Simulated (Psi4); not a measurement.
# B3LYP/cc-pVDZ run of C3H2N2 (malononitrile)

What is the energy change on altering one bond length of C3H2N2 (malononitrile) at B3LYP/cc-pVDZ? 

Program for the calculation: Psi4 1.11.

**The experiment to reproduce.**

NIST CCCBDB quotes, for the gas: dipole moment 3.73 D.

The runs below are set against these values where they give the same quantity.

### 1 The molecule

C3H2N2 has 7 atoms, charge 0, and is taken as a singlet. SMILES: `N#CCC#N`. The coordinates come from a PBE0-D4/def2-TZVP relaxation.

Bond lengths: N1–C2 1.147 Å, C2–C3 1.458 Å, C3–C4 1.458 Å, C4–N5 1.147 Å, C3–H6 1.094 Å, C3–H7 1.094 Å. Angles: N1–C2–C3 178.6°, C2–C3–C4 112.8°, C3–C4–N5 178.6°, C2–C3–H6 109.1°, C2–C3–H7 109.1°, C4–C3–H6 109.1°, C4–C3–H7 109.1°, H6–C3–H7 107.4°.

### 2 A single-point energy at B3LYP/cc-pVDZ

Contents of c3h2n2.json:

```json
{
 "schema_name": "qcschema_input",
 "schema_version": 1,
 "molecule": {
  "schema_name": "qcschema_molecule",
  "schema_version": 2,
  "symbols": ["N", "C", "C", "C", "N", "H", "H"],
  "geometry": [-1.1067181, -4.19808328, 1.24325082, -0.73916637, -2.08916782, 0.89871595, -0.30725057, 0.60433441, 0.51479919, 1.2247504, 1.13387347, -1.71263989, 2.42699416, 1.60107046, -3.45553429, 0.6313386, 1.38488579, 2.18406987, -2.12996701, 1.56308696, 0.32730056],
  "molecular_charge": 0,
  "molecular_multiplicity": 1,
  "fix_symmetry": "c1"
 },
 "driver": "energy",
 "model": {
  "method": "b3lyp",
  "basis": "cc-pVDZ"
 },
 "keywords": {
  "puream": true,
  "e_convergence": 1e-09,
  "d_convergence": 1e-08,
  "scf_type": "pk",
  "dft_radial_points": 99,
  "dft_spherical_points": 590,
  "scf_properties": ["QUADRUPOLE", "MULLIKEN_CHARGES", "WIBERG_LOWDIN_INDICES"]
 }
}
```

The run is started by

```console
$ psi4 --qcschema c3h2n2.json -n 1 --memory 2200MB
```

stdout:

```text
[...]
  Running in c1 symmetry.
[...]
  Nuclear repulsion =  125.494772572845463
[...]
  Multiplicity = 1
[...]
  Nalpha       = 17
  Nbeta        = 17
[...]
    Number of basis functions: 80
[...]
   @RKS iter   1:  -224.73853096153454   -5.31240e-01   8.89762e-03 DIIS/ADIIS
[...]
   @RKS iter  12:  -224.99118708798190   -1.10845e-12   7.89480e-10 DIIS
[...]
    Orbital Energies [Eh]
    ---------------------
    Doubly Occupied:
       1A    -14.360064     2A    -14.360058     3A    -10.304642
       4A    -10.258364     5A    -10.258337     6A     -0.948686
       7A     -0.936330     8A     -0.843842     9A     -0.600952
      10A     -0.551461    11A     -0.524918    12A     -0.393943
      13A     -0.389296    14A     -0.373671    15A     -0.369427
      16A     -0.360276    17A     -0.352281
[...]
  @RKS Final Energy:  -224.99118708798190
   => Energetics <=
    Nuclear Repulsion Energy =            125.4947725728454628
    One-Electron Energy =                -550.7180331895532390
    Two-Electron Energy =                 225.0891949072592979
    DFT Exchange-Correlation Energy =     -24.8571213785334457
    Empirical Dispersion Energy =           0.0000000000000000
    VV10 Nonlocal Energy =                  0.0000000000000000
    Total Energy =                       -224.9911870879818991
[...]
 Multipole Moments:
 ------------------------------------------------------------------------------------
     Multipole            Electronic (a.u.)      Nuclear  (a.u.)        Total (a.u.)
 ------------------------------------------------------------------------------------
 L = 1.  Multiply by 2.5417464519 to convert [e a0] to [Debye]
 Dipole X            :          0.5202171           -1.0318886           -0.5116715
 Dipole Y            :         -1.0233812            2.0298453            1.0064640
 Dipole Z            :         -0.8718593            1.7292235            0.8573642
 Magnitude           :                                                    1.4176921
 L = 2.  Multiply by 1.3450342976 to convert [e a0^2] to [Debye ang]
 Quadrupole XX       :        -86.9025447           65.3327054          -21.5698393
 Quadrupole XY       :        -81.5037488           78.1841977           -3.3195511
[...]
  Mulliken Charges: (a.u.)
   Center  Symbol    Alpha    Beta     Spin     Total
       1     N     3.53240  3.53240  0.00000 -0.06479
       2     C     3.04814  3.04814  0.00000 -0.09629
       3     C     2.95176  2.95176  0.00000  0.09648
       4     C     3.04815  3.04815  0.00000 -0.09630
       5     N     3.53240  3.53240  0.00000 -0.06479
       6     H     0.44358  0.44358  0.00000  0.11284
       7     H     0.44358  0.44358  0.00000  0.11284
   Total alpha = 17.00000, Total beta = 17.00000, Total charge =  0.00000
  Wiberg Bond Indices using Orthogonal Lowdin Orbitals:
[...]
```

The result, in JSON:

```text
{
 "driver": "energy",
 "model": {
  "method": "b3lyp",
  "basis": "cc-pVDZ"
 },
 "success": true,
 "return_result": -224.9911870879819,
 "properties": {
  "calcinfo_nbasis": 80,
  "calcinfo_nmo": 80,
  "calcinfo_nalpha": 17,
  "calcinfo_nbeta": 17,
  "calcinfo_natom": 7,
  "nuclear_repulsion_energy": 125.49477257284546,
  "return_energy": -224.9911870879819,
  "scf_one_electron_energy": -550.7180331895532,
  "scf_two_electron_energy": 225.0891949072593,
  "scf_xc_energy": -24.857121378533446,
  "scf_dipole_moment": [-0.5116714659167647, 1.0064640239445755, 0.857364167720726],
  "scf_total_energy": -224.9911870879819,
  "scf_iterations": 12
 }
}
```

Wall time 19 s (1 thread of AMD EPYC 7R43 (Zen 3), shared host); peak memory 1.1 GiB.

### 3 The distorted shape: energy and forces at B3LYP/cc-pVDZ

Contents of c3h2n2.xyz:

```xyz
7
C3H2N2
N     -0.991019    -2.361647     1.247282
C     -0.796519    -1.245657     1.064962
C     -0.567959     0.179683     0.861802
C      0.648110     0.600020    -0.906290
N      1.284310     0.847250    -1.828590
H     -0.071279     0.592733     1.745142
H     -1.532499     0.687033     0.762582
```

Contents of c3h2n2.py:

```python
import psi4

psi4.set_memory('2200 MB')
psi4.set_num_threads(1)
psi4.set_output_file('psi4.out', False)

with open('c3h2n2.xyz') as f:
    atoms = ''.join(f.readlines()[2:])
m = psi4.geometry('0 1\n' + atoms + 'symmetry c1')

psi4.set_options({
    'basis': 'cc-pVDZ',
    'reference': 'rks',
    'puream': True,
    'e_convergence': 1e-09,
    'd_convergence': 1e-08,
    'scf_type': 'pk',
    'dft_radial_points': 99,
    'dft_spherical_points': 590,
})

energy_value, wavefunction = psi4.gradient("b3lyp", return_wfn=True)
print('gradient / Eh bohr^-1')
print(energy_value.np.round(6))
print(f'energy = {wavefunction.energy():.10f} Eh')
```

The run is started by

```console
$ python c3h2n2.py
```

psi4.out:

```text
[...]
  Running in c1 symmetry.
[...]
  Nuclear repulsion =  113.799789361846280
[...]
  Multiplicity = 1
[...]
  Nalpha       = 17
  Nbeta        = 17
[...]
    Number of basis functions: 80
[...]
   @RKS iter   1:  -224.61643224577253   -8.59936e-01   9.37421e-03 DIIS/ADIIS
[...]
   @RKS iter  13:  -224.88937966942521   -6.50857e-12   3.74418e-09 DIIS
[...]
    Orbital Energies [Eh]
    ---------------------
    Doubly Occupied:
       1A    -14.379455     2A    -14.347960     3A    -10.347461
       4A    -10.274496     5A    -10.257984     6A     -0.958317
       7A     -0.920993     8A     -0.815372     9A     -0.561647
      10A     -0.515952    11A     -0.475578    12A     -0.405282
      13A     -0.397416    14A     -0.375524    15A     -0.356082
      16A     -0.354733    17A     -0.353306
[...]
  @RKS Final Energy:  -224.88937966942521
   => Energetics <=
    Nuclear Repulsion Energy =            113.7997893618462797
    One-Electron Energy =                -527.3979900857286793
    Two-Electron Energy =                 213.4223378777799667
    DFT Exchange-Correlation Energy =     -24.7135168233227454
    Empirical Dispersion Energy =           0.0000000000000000
    VV10 Nonlocal Energy =                  0.0000000000000000
    Total Energy =                       -224.8893796694252103
[...]
 Multipole Moments:
 ------------------------------------------------------------------------------------
     Multipole            Electronic (a.u.)      Nuclear  (a.u.)        Total (a.u.)
 ------------------------------------------------------------------------------------
 L = 1.  Multiply by 2.5417464519 to convert [e a0] to [Debye]
 Dipole X            :          0.5519649           -1.3314856           -0.7795207
 Dipole Y            :         -1.1833156            1.9262887            0.7429731
 Dipole Z            :         -0.9344030            2.1648194            1.2304164
 Magnitude           :                                                    1.6351104
[...]
  -Total Gradient:
     Atom            X                  Y                   Z
    ------   -----------------  -----------------  -----------------
       1        0.007390976149     0.038228324879    -0.007324338417
       2       -0.017186365660    -0.048954087430     0.020861133750
       3       -0.017271168057     0.007328397983     0.026384586748
       4        0.070802186637     0.024832227675    -0.102905713617
       5       -0.025865785844    -0.009702424058     0.037532293765
       6       -0.015551817539    -0.005441643665     0.008273407064
       7       -0.002315217320    -0.006295233593     0.017174043815
[...]
```

On the terminal:

```text
gradient / Eh bohr^-1
[[ 0.007391  0.038228 -0.007324]
 [-0.017186 -0.048954  0.020861]
 [-0.017271  0.007328  0.026385]
 [ 0.070802  0.024832 -0.102906]
 [-0.025866 -0.009702  0.037532]
 [-0.015552 -0.005442  0.008273]
 [-0.002315 -0.006295  0.017174]]
energy = -224.8893796694 Eh
```

Wall time 27 s (1 thread of AMD EPYC 7R43 (Zen 3), shared host); peak memory 1.1 GiB.

### 4 Summary of results

Level: B3LYP/cc-pVDZ.

```
                                                         quantity          value
                                        first shape: total energy  -224.99119 Eh
                                       first shape: dipole moment         3.60 D
                                         first shape: HOMO energy       -9.59 eV
                                         first shape: LUMO energy       -0.39 eV
                                       first shape: HOMO–LUMO gap        9.20 eV
                                    distorted shape: total energy  -224.88938 Eh
                                   distorted shape: dipole moment         4.16 D
                                     distorted shape: HOMO energy       -9.61 eV
                                     distorted shape: LUMO energy       -4.15 eV
                                   distorted shape: HOMO–LUMO gap        5.47 eV
                        distorted shape: largest force on an atom     6.549 eV/Å
energy change with the C3–C4 bond stretched from 1.458 to 2.187 Å       2.770 eV
```

With the C3–C4 bond stretched from 1.458 to 2.187 Å the energy rises by 2.77 eV (64 kcal/mol). The first shape isn't relaxed at this level, so the change isn't measured from a minimum. Mulliken charges (first shape) run from -0.10 on C4 to +0.11 on H6; they depend strongly on the basis. The measured dipole moment is 3.73 D (NIST CCCBDB); the computed value is 0.13 D (3 %) too low.
